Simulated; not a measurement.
Ru (hcp (Mg type)): measured values beside static-lattice DFT from the program (plane waves, PAW), each functional on its own relaxed cell.

Basis and source of the measured values:
- V: static lattice; 0 K; as given in K. Lejaeghere, V. Van Speybroeck, G. Van Oost et al., Critical reviews in solid state and materials sciences (2013), arXiv:1204.2733
- B₀: static lattice; 0 K; zero-point energy and finite temperature contributions removed; as given in Vázquez-Parga, Fernández-Martínez, Viñes, J. Chem. Theory Comput. (2023), doi:10.1021/acs.jctc.3c00612

```json
[
 {"quantity": "V (Å³/atom)", "measured": "?", "PBE": "13.77"},
 {"quantity": "B₀ (GPa)", "measured": "?", "PBE": "312"}
]
```

### Question
Some entries are withheld; supply them.

### Answer

- V (Å³/atom), measured: 13.45
- B₀ (GPa), measured: 318

Errors where the measurement is reduced to the static lattice: V: PBE 2.4 %; B₀: PBE -1.9 %.

The cell was relaxed under the symmetry of its start. Named crystals with no word on spin ran without spin polarisation. Spin–orbit coupling is left out wherever it is not named.

Potentials: the earlier of the program's two PAW sets.

The program is a plane-wave DFT code.
